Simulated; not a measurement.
ZrS$_{2}$ (CdI2 type, P-3m1), the unnamed program at the r²SCAN+D4 level (PAW), all energies at zero smearing, with the estimated change up to a 700 eV cutoff added, with one set of potentials and settings (totals compare only within such a set). Cell of 3 atoms (1 Zr, 2 S): -6012.344 eV.

```tsv
element	reference phase	E (eV/atom)
Zr	P6_3/mmc, 2 atoms in the cell	-4195.0904
S	P2/c, 32 atoms in the cell	-905.9104
```

Formation energy per atom, worked out: (-6012.344 − 1×(-4195.0904) − 2×(-905.9104))/3 = -1.811 eV/atom (-175 kJ per mol of atoms), at 0 K, without zero-point energy or fitted corrections.

Measured, for comparison: ΔH_f (eV/atom) -1.96 [room temperature; 298 K; as given in Yubo Zhang, Daniil A. Kitchaev, Julia Yang et al., npj Computational Materials (2018), doi:10.1038/s41524-018-0065-z] against -1.81. The calculation is for a static lattice.

The r²SCAN+D4 relaxation kept the symmetry of its start. No spin polarisation was allowed. The references are the lowest solids computed at this level, not always the standard phases.

Potentials: the later of the program's two PAW sets.
